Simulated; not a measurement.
KBr (rock salt, Fm-3m), the unnamed program at the LDA level (PAW), all energies at zero smearing, with the estimated change up to a 700 eV cutoff added, with one set of potentials and settings (totals compare only within such a set). Cell of 2 atoms (1 K, 1 Br): -4193.640 eV.

```
element            reference phase  E (eV/atom)
-------  -------------------------  -----------
K        R-3m, 3 atoms in the cell   -1496.2508
Br       Cmce, 4 atoms in the cell   -2693.8442
```

Formation energy per atom, worked out: (-4193.640 − 1×(-1496.2508) − 1×(-2693.8442))/2 = -1.772 eV/atom (-171 kJ per mol of atoms), at 0 K, without zero-point energy or fitted corrections.

Measured, for comparison: ΔH_f (eV/atom) -2.04 [room temperature; 298 K; as given in Amanda Wang, Ryan Kingsbury, Matthew McDermott et al., Scientific Reports (2021), doi:10.1038/s41598-021-94550-5] against -1.77. The calculation is for a static lattice.

The LDA relaxation kept the symmetry of its start; phonons on a q-mesh show no instability. The references are the lowest solids computed at this level, not always the standard phases.

Potentials: the later of the program's two PAW sets.
